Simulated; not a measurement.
Input:

InSb:
```cif
data_In4Sb4
_chemical_formula_sum 'In4 Sb4'
_space_group_name_H-M_alt 'F-43m'
_space_group_IT_number 216
_space_group_name_Hall 'F -4 2 3'
_cell_length_a 6.44993
_cell_length_b 6.44993
_cell_length_c 6.44993
_cell_angle_alpha 90.000
_cell_angle_beta 90.000
_cell_angle_gamma 90.000
loop_
_atom_site_label
_atom_site_type_symbol
_atom_site_symmetry_multiplicity
_atom_site_Wyckoff_symbol
_atom_site_fract_x
_atom_site_fract_y
_atom_site_fract_z
_atom_site_occupancy
In1 In 4 a 0.00000 0.00000 0.00000 1
Sb1 Sb 4 c 0.25000 0.25000 0.25000 1
```
(The calculation used a cell of 2 atoms; values per cell refer to that cell.)

This is the LDA-relaxed structure.

Task: All from DFT-LDA with PAW potentials, unless another level is named. Predict the electronic character.

Result: no gap, with almost no states at the Fermi level (zero-gap or semimetallic).

Task: Next, the formation energy from the elements (no fitted shifts)?

Result: -0.087 eV/atom.

Symmetry was held in the LDA relaxation. The measured gap is 0.26 eV (E0, Γ; static lattice; as given in arXiv:2302.06325), which this level misses. The references are the lowest solids computed at this level, not always the standard phases. Scalar-relativistic: spin–orbit coupling is off unless named, which matters more the heavier the elements.

Potentials: the earlier of the program's two PAW sets. The files were generated under PBE; for other functionals the program regenerates the frozen cores, and for LDA and PBEsol the local potential too.
